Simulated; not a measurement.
InSb: computed property card

InSb:
```
CELL_PARAMETERS angstrom
      0.00000     3.31753     3.31753
      3.31753     0.00000     3.31753
      3.31753     3.31753     0.00000
ATOMIC_POSITIONS crystal
  In 0.00000 0.00000 0.00000
  Sb 0.75000 0.75000 0.75000
```

Space group F-43m (No. 216), zinc blende; conventional cell a = b = c = 6.635 Å, α = β = γ = 90.00°.

Method: PBE in a plane-wave PAW code. Structure relaxed to zero pressure with the same functional. Other levels are named where they apply.

**Cell and energy**

- Volume per atom: 36.51 Å³
- Density: 5.38 g/cm³
- Formation energy from the elements (no fitted shifts): -12 kJ/mol of atoms

**Electronic structure**

- Electronic character = no gap, with almost no states at the Fermi level (zero-gap or semimetallic)
- Density of states at the Fermi level = 0.00 states/eV per atom (mean over ±0.08 eV)

Measured values beside these (the calculation is for a static lattice, so differences also hold thermal and zero-point effects unless the basis says static lattice):

| quantity | measured | PBE | basis and source |
|---|---|---|---|
| gap (eV) | 0.26 | 0.00 (no spin–orbit coupling) | E0, Γ; static lattice; as given in arXiv:2302.06325 |
| a (Å) | 6.468 | 6.635 | static lattice; 0 K; static lattice: zero-point anharmonic expansion removed; as given in Daniel Mejia-Rodriguez, S. B. Trickey, Physical review. B. (2018), arXiv:1807.09216 |
| ΔH_f (eV/atom) | -0.16 | -0.13 | room temperature; 298 K; as given in Yubo Zhang, Daniil A. Kitchaev, Julia Yang et al., npj Computational Materials (2018), doi:10.1038/s41524-018-0065-z |

The PBE relaxation kept the symmetry of its start. The references are the lowest solids computed at this level, not always the standard phases. Scalar-relativistic: spin–orbit coupling is off unless named, which matters more the heavier the elements.

Potentials: the later of the program's two PAW sets.
